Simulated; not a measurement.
# B₂H₂ (singlet): B2PLYP, PBE-QIDH, RKS PBE0 over a scan of the scale of all distances, 6-31G

How well do these functionals follow the top wave-function level for B₂H₂ (singlet) over a scan of the scale of all distances?

Computed with an electronic-structure code, Gaussian basis. Level: 6-31G, all electrons in the functionals, frozen cores in the correlation of double hybrids and RPA.

The runs, in order: B2PLYP, PBE-QIDH, RKS PBE0, at 0.880; 1.000; 1.131; 1.304; 1.489; 1.719; 2.009; 2.391.

12 further runs of the same task are left out: 10 that didn't finish, 2 set aside as unsound or not needed.

### Step 1. The geometry

The geometry derives from a PBE0/def2-TZVP stationary point (not a proven minimum). All distances are scaled together.

4 atoms, charge 0, spin multiplicity 1.

Atoms are counted from 1 here; the program's logs count them from 0.

Bond lengths: B1–B2 1.525 Å, B1–H3 1.176 Å, B2–H4 1.176 Å. Angles: B2–B1–H3 180.0°, B1–B2–H4 180.0°.

No dispersion term is added.

The geometry shown and the zero of energy belong to the point 1.000. The yardstick, FCI, and other wave-function levels (R restricted, U unrestricted, valence and pair active spaces) come from earlier runs.

### Step 2. B2PLYP, 0.880

Contents of in.yaml:

```yaml
crystal:
  periodic: [false, false, false]
  atoms:
    - {symbol: B, position_ang: [0.000000, 0.000000, 0.671018]}
    - {symbol: B, position_ang: [0.000000, 0.000000, -0.671018]}
    - {symbol: H, position_ang: [0.000000, 0.000000, 1.705664]}
    - {symbol: H, position_ang: [0.000000, 0.000000, -1.705664]}
basis:
  gaussian: {orbitals: 6-31G}
magnetization: {spin_polarized: true, initial_magnetization: 0}
hamiltonian: {xc: {name: B2PLYP}}
correlation: {electrons: outside_noble_gas}
```

On the command line:

```
$ dft run in.yaml --threads 1 --pin off --events-out ev --progress --plain --max-ram 2393MiB
```

The log of the run, shortened:

```text
Functional definition: B2PLYP
  name "B2PLYP"
  cite "Grimme, J. Chem. Phys. 124, 034108 (2006) doi:10.1063/1.2148954"
  cite "Becke, Phys. Rev. A 38, 3098 (1988) doi:10.1103/PhysRevA.38.3098"
  cite "Lee, Yang & Parr, Phys. Rev. B 37, 785 (1988) doi:10.1103/PhysRevB.37.785"
[...]
316 factors; integrals over basis functions are off by at most 1.5e-4 eV
[...]
mean field -1376.21242372 eV, -50.5748737414 hartree, gradient 1.7e-6 eV, S^2 1.000000; 4 other end points of the search recorded, 0 dependent functions left out
2 core orbitals not correlated: weight in the atoms' cores, before any rotation towards them, 1.000 or more for the frozen orbitals, at most 0.000 for the correlated occupied ones
reference -1376.21253182 eV, -50.5748777142 hartree; 4, 4 occupied and 16, 16 virtual orbitals, 316 factors
second order -2.50156526 eV of doubles, -0.00000000 eV of singles
Total energy: -1376.88795445 eV, -50.5996990377 hartree
```

Wall time 2.7 s (1 thread of Intel Xeon at 2.50GHz, shared host).

From the report: ⟨S²⟩ of the determinant 1.000 (pure singlet: 0.00). The determinant is far from a pure spin state, so its energy mixes those of several spin states (harmless only where they are near-degenerate, as at dissociation).

### Step 3. B2PLYP, 1.000

Contents of in.yaml:

```yaml
crystal:
  periodic: [false, false, false]
  atoms:
    - {symbol: B, position_ang: [0.000000, 0.000000, 0.762520]}
    - {symbol: B, position_ang: [0.000000, 0.000000, -0.762520]}
    - {symbol: H, position_ang: [0.000000, 0.000000, 1.938254]}
    - {symbol: H, position_ang: [0.000000, 0.000000, -1.938254]}
basis:
  gaussian: {orbitals: 6-31G}
magnetization: {spin_polarized: true, initial_magnetization: 0}
hamiltonian: {xc: {name: B2PLYP}}
correlation: {electrons: outside_noble_gas}
```

The command is unchanged.

The log of the run, shortened:

```text
Functional definition: B2PLYP
  name "B2PLYP"
  cite "Grimme, J. Chem. Phys. 124, 034108 (2006) doi:10.1063/1.2148954"
  cite "Becke, Phys. Rev. A 38, 3098 (1988) doi:10.1103/PhysRevA.38.3098"
  cite "Lee, Yang & Parr, Phys. Rev. B 37, 785 (1988) doi:10.1103/PhysRevB.37.785"
[...]
316 factors; integrals over basis functions are off by at most 2.2e-4 eV
[...]
mean field -1377.57396451 eV, -50.6249094425 hartree, gradient 1.7e-6 eV, S^2 1.000000; 4 other end points of the search recorded, 0 dependent functions left out
2 core orbitals not correlated: weight in the atoms' cores, before any rotation towards them, 1.000 or more for the frozen orbitals, at most 0.000 for the correlated occupied ones
reference -1377.57407533 eV, -50.6249135151 hartree; 4, 4 occupied and 16, 16 virtual orbitals, 316 factors
second order -2.85383511 eV of doubles, -0.00000000 eV of singles
Total energy: -1378.34461081 eV, -50.6532301717 hartree
```

Run time: 2.8 s. Hardware: 1 thread of Intel Xeon at 2.50GHz, shared host.

From the report: ⟨S²⟩ of the determinant 1.000 (pure singlet: 0.00). The determinant is far from a pure spin state, so its energy mixes those of several spin states (harmless only where they are near-degenerate, as at dissociation).

### Step 4. B2PLYP, 1.131

Contents of in.yaml:

```yaml
crystal:
  periodic: [false, false, false]
  atoms:
    - {symbol: B, position_ang: [0.000000, 0.000000, 0.862410]}
    - {symbol: B, position_ang: [0.000000, 0.000000, -0.862410]}
    - {symbol: H, position_ang: [0.000000, 0.000000, 2.192165]}
    - {symbol: H, position_ang: [0.000000, 0.000000, -2.192165]}
basis:
  gaussian: {orbitals: 6-31G}
magnetization: {spin_polarized: true, initial_magnetization: 0}
hamiltonian: {xc: {name: B2PLYP}}
correlation: {electrons: outside_noble_gas}
```

Same command.

The log of the run, shortened:

```text
Functional definition: B2PLYP
  name "B2PLYP"
  cite "Grimme, J. Chem. Phys. 124, 034108 (2006) doi:10.1063/1.2148954"
  cite "Becke, Phys. Rev. A 38, 3098 (1988) doi:10.1103/PhysRevA.38.3098"
  cite "Lee, Yang & Parr, Phys. Rev. B 37, 785 (1988) doi:10.1103/PhysRevB.37.785"
[...]
316 factors; integrals over basis functions are off by at most 2.8e-4 eV
[...]
mean field -1376.38838246 eV, -50.5813401057 hartree, gradient 7.5e-7 eV, S^2 1.000000; 10 other end points of the search recorded, 0 dependent functions left out
2 core orbitals not correlated: weight in the atoms' cores, before any rotation towards them, 1.000 or more for the frozen orbitals, at most 0.000 for the correlated occupied ones
reference -1376.38849877 eV, -50.5813443802 hartree; 4, 4 occupied and 16, 16 virtual orbitals, 316 factors
second order -3.36540555 eV of doubles, -0.00000000 eV of singles
Total energy: -1377.29715827 eV, -50.6147370009 hartree
```

Run time: 4 s. Hardware: 1 thread of Intel Xeon at 2.50GHz, shared host.

From the report: ⟨S²⟩ of the determinant 1.000 (pure singlet: 0.00). The determinant is far from a pure spin state, so its energy mixes those of several spin states (harmless only where they are near-degenerate, as at dissociation).

From 1.000: +1.047 eV.

### Step 5. B2PLYP, 1.304

Contents of in.yaml:

```yaml
crystal:
  periodic: [false, false, false]
  atoms:
    - {symbol: B, position_ang: [0.000000, 0.000000, 0.994326]}
    - {symbol: B, position_ang: [0.000000, 0.000000, -0.994326]}
    - {symbol: H, position_ang: [0.000000, 0.000000, 2.527483]}
    - {symbol: H, position_ang: [0.000000, 0.000000, -2.527483]}
basis:
  gaussian: {orbitals: 6-31G}
magnetization: {spin_polarized: true, initial_magnetization: 0}
hamiltonian: {xc: {name: B2PLYP}}
correlation: {electrons: outside_noble_gas}
```

Launched as before.

The log of the run, shortened:

```text
Functional definition: B2PLYP
  name "B2PLYP"
  cite "Grimme, J. Chem. Phys. 124, 034108 (2006) doi:10.1063/1.2148954"
  cite "Becke, Phys. Rev. A 38, 3098 (1988) doi:10.1103/PhysRevA.38.3098"
  cite "Lee, Yang & Parr, Phys. Rev. B 37, 785 (1988) doi:10.1103/PhysRevB.37.785"
[...]
316 factors; integrals over basis functions are off by at most 3.0e-4 eV
[...]
mean field -1373.20106757 eV, -50.4642084440 hartree, gradient 2.5e-6 eV, S^2 1.012077; 11 other end points of the search recorded, 0 dependent functions left out
2 core orbitals not correlated: weight in the atoms' cores, before any rotation towards them, 1.000 or more for the frozen orbitals, at most 0.000 for the correlated occupied ones
reference -1373.20119235 eV, -50.4642130297 hartree; 4, 4 occupied and 16, 16 virtual orbitals, 316 factors
second order -3.71520086 eV of doubles, -0.00000000 eV of singles
Total energy: -1374.20429658 eV, -50.5010764304 hartree
```

It took 4.8 s on 1 thread of Intel Xeon at 2.50GHz, shared host.

From the report: ⟨S²⟩ of the determinant 1.012 (pure singlet: 0.00). The determinant is far from a pure spin state, so its energy mixes those of several spin states (harmless only where they are near-degenerate, as at dissociation).

From 1.000: +4.140 eV.

### Step 6. B2PLYP, 1.489

Contents of in.yaml:

```yaml
crystal:
  periodic: [false, false, false]
  atoms:
    - {symbol: B, position_ang: [0.000000, 0.000000, 1.135392]}
    - {symbol: B, position_ang: [0.000000, 0.000000, -1.135392]}
    - {symbol: H, position_ang: [0.000000, 0.000000, 2.886060]}
    - {symbol: H, position_ang: [0.000000, 0.000000, -2.886060]}
basis:
  gaussian: {orbitals: 6-31G}
magnetization: {spin_polarized: true, initial_magnetization: 0}
hamiltonian: {xc: {name: B2PLYP}}
correlation: {electrons: outside_noble_gas}
```

Same command.

The log of the run, shortened:

```text
Functional definition: B2PLYP
  name "B2PLYP"
  cite "Grimme, J. Chem. Phys. 124, 034108 (2006) doi:10.1063/1.2148954"
  cite "Becke, Phys. Rev. A 38, 3098 (1988) doi:10.1103/PhysRevA.38.3098"
  cite "Lee, Yang & Parr, Phys. Rev. B 37, 785 (1988) doi:10.1103/PhysRevB.37.785"
[...]
316 factors; integrals over basis functions are off by at most 2.8e-4 eV
[...]
mean field -1369.98731875 eV, -50.3461053533 hartree, gradient 3.0e-6 eV, S^2 1.108833; 14 other end points of the search recorded, 0 dependent functions left out
2 core orbitals not correlated: weight in the atoms' cores, before any rotation towards them, 1.000 or more for the frozen orbitals, at most 0.000 for the correlated occupied ones
reference -1369.98745812 eV, -50.3461104750 hartree; 4, 4 occupied and 16, 16 virtual orbitals, 316 factors
second order -3.30794008 eV of doubles, -0.00000000 eV of singles
Total energy: -1370.88060194 eV, -50.3789329050 hartree
```

Run time: 8.5 s. Hardware: 1 thread of Intel Xeon at 2.50GHz, shared host.

From the report: ⟨S²⟩ of the determinant 1.109 (pure singlet: 0.00). The determinant is far from a pure spin state, so its energy mixes those of several spin states (harmless only where they are near-degenerate, as at dissociation).

From 1.000: +7.464 eV.

### Step 7. B2PLYP, 1.719

Contents of in.yaml:

```yaml
crystal:
  periodic: [false, false, false]
  atoms:
    - {symbol: B, position_ang: [0.000000, 0.000000, 1.310772]}
    - {symbol: B, position_ang: [0.000000, 0.000000, -1.310772]}
    - {symbol: H, position_ang: [0.000000, 0.000000, 3.331859]}
    - {symbol: H, position_ang: [0.000000, 0.000000, -3.331859]}
basis:
  gaussian: {orbitals: 6-31G}
magnetization: {spin_polarized: true, initial_magnetization: 0}
hamiltonian: {xc: {name: B2PLYP}}
correlation: {electrons: outside_noble_gas}
```

Same command.

The log of the run, shortened:

```text
Functional definition: B2PLYP
  name "B2PLYP"
  cite "Grimme, J. Chem. Phys. 124, 034108 (2006) doi:10.1063/1.2148954"
  cite "Becke, Phys. Rev. A 38, 3098 (1988) doi:10.1103/PhysRevA.38.3098"
  cite "Lee, Yang & Parr, Phys. Rev. B 37, 785 (1988) doi:10.1103/PhysRevB.37.785"
[...]
316 factors; integrals over basis functions are off by at most 2.0e-4 eV
[...]
mean field -1368.38185375 eV, -50.2871056029 hartree, gradient 1.7e-6 eV, S^2 1.058473; 22 other end points of the search recorded, 0 dependent functions left out
2 core orbitals not correlated: weight in the atoms' cores, before any rotation towards them, 1.000 or more for the frozen orbitals, at most 0.000 for the correlated occupied ones
reference -1368.38200171 eV, -50.2871110402 hartree; 4, 4 occupied and 16, 16 virtual orbitals, 316 factors
second order -3.06640943 eV of doubles, -0.00000000 eV of singles
Total energy: -1369.20993226 eV, -50.3175369266 hartree
```

It took 11 s on 1 thread of Intel Xeon at 2.50GHz, shared host.

From the report: ⟨S²⟩ of the determinant 1.058 (pure singlet: 0.00). The determinant is far from a pure spin state, so its energy mixes those of several spin states (harmless only where they are near-degenerate, as at dissociation).

From 1.000: +9.135 eV.

### Step 8. B2PLYP, 2.009

Contents of in.yaml:

```yaml
crystal:
  periodic: [false, false, false]
  atoms:
    - {symbol: B, position_ang: [0.000000, 0.000000, 1.531903]}
    - {symbol: B, position_ang: [0.000000, 0.000000, -1.531903]}
    - {symbol: H, position_ang: [0.000000, 0.000000, 3.893952]}
    - {symbol: H, position_ang: [0.000000, 0.000000, -3.893952]}
basis:
  gaussian: {orbitals: 6-31G}
magnetization: {spin_polarized: true, initial_magnetization: 0}
hamiltonian: {xc: {name: B2PLYP}}
correlation: {electrons: outside_noble_gas}
```

Same command.

The log of the run, shortened:

```text
Functional definition: B2PLYP
  name "B2PLYP"
  cite "Grimme, J. Chem. Phys. 124, 034108 (2006) doi:10.1063/1.2148954"
  cite "Becke, Phys. Rev. A 38, 3098 (1988) doi:10.1103/PhysRevA.38.3098"
  cite "Lee, Yang & Parr, Phys. Rev. B 37, 785 (1988) doi:10.1103/PhysRevB.37.785"
[...]
316 factors; integrals over basis functions are off by at most 1.5e-4 eV
[...]
mean field -1367.44822690 eV, -50.2527954490 hartree, gradient 4.4e-6 eV, S^2 1.109353; 17 other end points of the search recorded, 0 dependent functions left out
2 core orbitals not correlated: weight in the atoms' cores, before any rotation towards them, 1.000 or more for the frozen orbitals, at most 0.000 for the correlated occupied ones
reference -1367.44837386 eV, -50.2528008495 hartree; 4, 4 occupied and 16, 16 virtual orbitals, 316 factors
second order -2.48410217 eV of doubles, -0.00000000 eV of singles
Total energy: -1368.11908145 eV, -50.2774488987 hartree
```

Wall time 8 s (1 thread of Intel Xeon at 2.50GHz, shared host).

From the report: ⟨S²⟩ of the determinant 1.109 (pure singlet: 0.00). The determinant is far from a pure spin state, so its energy mixes those of several spin states (harmless only where they are near-degenerate, as at dissociation).

From 1.000: +10.226 eV.

### Step 9. B2PLYP, 2.391

Contents of in.yaml:

```yaml
crystal:
  periodic: [false, false, false]
  atoms:
    - {symbol: B, position_ang: [0.000000, 0.000000, 1.823185]}
    - {symbol: B, position_ang: [0.000000, 0.000000, -1.823185]}
    - {symbol: H, position_ang: [0.000000, 0.000000, 4.634365]}
    - {symbol: H, position_ang: [0.000000, 0.000000, -4.634365]}
basis:
  gaussian: {orbitals: 6-31G}
magnetization: {spin_polarized: true, initial_magnetization: 0}
hamiltonian: {xc: {name: B2PLYP}}
correlation: {electrons: outside_noble_gas}
```

Launched as before.

The log of the run, shortened:

```text
Functional definition: B2PLYP
  name "B2PLYP"
  cite "Grimme, J. Chem. Phys. 124, 034108 (2006) doi:10.1063/1.2148954"
  cite "Becke, Phys. Rev. A 38, 3098 (1988) doi:10.1103/PhysRevA.38.3098"
  cite "Lee, Yang & Parr, Phys. Rev. B 37, 785 (1988) doi:10.1103/PhysRevB.37.785"
[...]
316 factors; integrals over basis functions are off by at most 2.3e-4 eV
[...]
mean field -1366.78030184 eV, -50.2282496555 hartree, gradient 1.5e-6 eV, S^2 1.639210; 19 other end points of the search recorded, 0 dependent functions left out
2 core orbitals not correlated: weight in the atoms' cores, before any rotation towards them, 1.000 or more for the frozen orbitals, at most 0.000 for the correlated occupied ones
reference -1366.78046979 eV, -50.2282558278 hartree; 4, 4 occupied and 16, 16 virtual orbitals, 316 factors
second order -1.97644447 eV of doubles, -0.00000000 eV of singles
Total energy: -1367.31410980 eV, -50.2478667363 hartree
```

It took 15 s on 1 thread of Intel Xeon at 2.50GHz, shared host.

From the report: ⟨S²⟩ of the determinant 1.639 (pure singlet: 0.00). The determinant is far from a pure spin state, so its energy mixes those of several spin states (harmless only where they are near-degenerate, as at dissociation).

From 1.000: +11.031 eV.

### Step 10. PBE-QIDH, 0.880

Contents of in.yaml:

```yaml
crystal:
  periodic: [false, false, false]
  atoms:
    - {symbol: B, position_ang: [0.000000, 0.000000, 0.671018]}
    - {symbol: B, position_ang: [0.000000, 0.000000, -0.671018]}
    - {symbol: H, position_ang: [0.000000, 0.000000, 1.705664]}
    - {symbol: H, position_ang: [0.000000, 0.000000, -1.705664]}
basis:
  gaussian: {orbitals: 6-31G}
magnetization: {spin_polarized: true, initial_magnetization: 0}
hamiltonian: {xc: {name: PBE-QIDH}}
correlation: {electrons: outside_noble_gas}
```

Same command.

The log of the run, shortened:

```text
Functional definition: PBE-QIDH
  name "PBE-QIDH"
  cite "Brémond, Sancho-García, Pérez-Jiménez & Adamo, J. Chem. Phys. 141, 031101 (2014) doi:10.1063/1.4890314"
  cite "Perdew, Burke & Ernzerhof, Phys. Rev. Lett. 77, 3865 (1996) doi:10.1103/PhysRevLett.77.3865"
[...]
316 factors; integrals over basis functions are off by at most 1.5e-4 eV
[...]
mean field -1375.01608996 eV, -50.5309092868 hartree, gradient 5.8e-7 eV, S^2 1.000000; 4 other end points of the search recorded, 0 dependent functions left out
2 core orbitals not correlated: weight in the atoms' cores, before any rotation towards them, 1.000 or more for the frozen orbitals, at most 0.000 for the correlated occupied ones
reference -1375.01609703 eV, -50.5309095464 hartree; 4, 4 occupied and 16, 16 virtual orbitals, 316 factors
second order -2.29403746 eV of doubles, -0.00000000 eV of singles
Total energy: -1375.78077618 eV, -50.5590109870 hartree
```

Wall time 2.7 s (1 thread of Intel Xeon at 2.50GHz, shared host).

From the report: ⟨S²⟩ of the determinant 1.000 (pure singlet: 0.00). The determinant is far from a pure spin state, so its energy mixes those of several spin states (harmless only where they are near-degenerate, as at dissociation).

### Step 11. PBE-QIDH, 1.000

Contents of in.yaml:

```yaml
crystal:
  periodic: [false, false, false]
  atoms:
    - {symbol: B, position_ang: [0.000000, 0.000000, 0.762520]}
    - {symbol: B, position_ang: [0.000000, 0.000000, -0.762520]}
    - {symbol: H, position_ang: [0.000000, 0.000000, 1.938254]}
    - {symbol: H, position_ang: [0.000000, 0.000000, -1.938254]}
basis:
  gaussian: {orbitals: 6-31G}
magnetization: {spin_polarized: true, initial_magnetization: 0}
hamiltonian: {xc: {name: PBE-QIDH}}
correlation: {electrons: outside_noble_gas}
```

Same command.

The log of the run, shortened:

```text
Functional definition: PBE-QIDH
  name "PBE-QIDH"
  cite "Brémond, Sancho-García, Pérez-Jiménez & Adamo, J. Chem. Phys. 141, 031101 (2014) doi:10.1063/1.4890314"
  cite "Perdew, Burke & Ernzerhof, Phys. Rev. Lett. 77, 3865 (1996) doi:10.1103/PhysRevLett.77.3865"
[...]
316 factors; integrals over basis functions are off by at most 2.2e-4 eV
[...]
mean field -1376.38831310 eV, -50.5813375570 hartree, gradient 1.4e-6 eV, S^2 1.000000; 4 other end points of the search recorded, 0 dependent functions left out
2 core orbitals not correlated: weight in the atoms' cores, before any rotation towards them, 1.000 or more for the frozen orbitals, at most 0.000 for the correlated occupied ones
reference -1376.38832028 eV, -50.5813378209 hartree; 4, 4 occupied and 16, 16 virtual orbitals, 316 factors
second order -2.58784467 eV of doubles, -0.00000000 eV of singles
Total energy: -1377.25093517 eV, -50.6130383334 hartree
```

Run time: 2.6 s. Hardware: 1 thread of Intel Xeon at 2.50GHz, shared host.

From the report: ⟨S²⟩ of the determinant 1.000 (pure singlet: 0.00). The determinant is far from a pure spin state, so its energy mixes those of several spin states (harmless only where they are near-degenerate, as at dissociation).

### Step 12. PBE-QIDH, 1.131

Contents of in.yaml:

```yaml
crystal:
  periodic: [false, false, false]
  atoms:
    - {symbol: B, position_ang: [0.000000, 0.000000, 0.862410]}
    - {symbol: B, position_ang: [0.000000, 0.000000, -0.862410]}
    - {symbol: H, position_ang: [0.000000, 0.000000, 2.192165]}
    - {symbol: H, position_ang: [0.000000, 0.000000, -2.192165]}
basis:
  gaussian: {orbitals: 6-31G}
magnetization: {spin_polarized: true, initial_magnetization: 0}
hamiltonian: {xc: {name: PBE-QIDH}}
correlation: {electrons: outside_noble_gas}
```

Launched as before.

The log of the run, shortened:

```text
Functional definition: PBE-QIDH
  name "PBE-QIDH"
  cite "Brémond, Sancho-García, Pérez-Jiménez & Adamo, J. Chem. Phys. 141, 031101 (2014) doi:10.1063/1.4890314"
  cite "Perdew, Burke & Ernzerhof, Phys. Rev. Lett. 77, 3865 (1996) doi:10.1103/PhysRevLett.77.3865"
[...]
316 factors; integrals over basis functions are off by at most 2.8e-4 eV
[...]
mean field -1375.17281114 eV, -50.5366686837 hartree, gradient 1.6e-6 eV, S^2 1.000000; 10 other end points of the search recorded, 0 dependent functions left out
2 core orbitals not correlated: weight in the atoms' cores, before any rotation towards them, 1.000 or more for the frozen orbitals, at most 0.000 for the correlated occupied ones
reference -1375.17281856 eV, -50.5366689564 hartree; 4, 4 occupied and 16, 16 virtual orbitals, 316 factors
second order -3.00005473 eV of doubles, -0.00000000 eV of singles
Total energy: -1376.17283680 eV, -50.5734189491 hartree
```

Run time: 3.8 s. Hardware: 1 thread of Intel Xeon at 2.50GHz, shared host.

From the report: ⟨S²⟩ of the determinant 1.000 (pure singlet: 0.00). The determinant is far from a pure spin state, so its energy mixes those of several spin states (harmless only where they are near-degenerate, as at dissociation).

From 1.000: +1.078 eV.

[end of part 1 of 2]
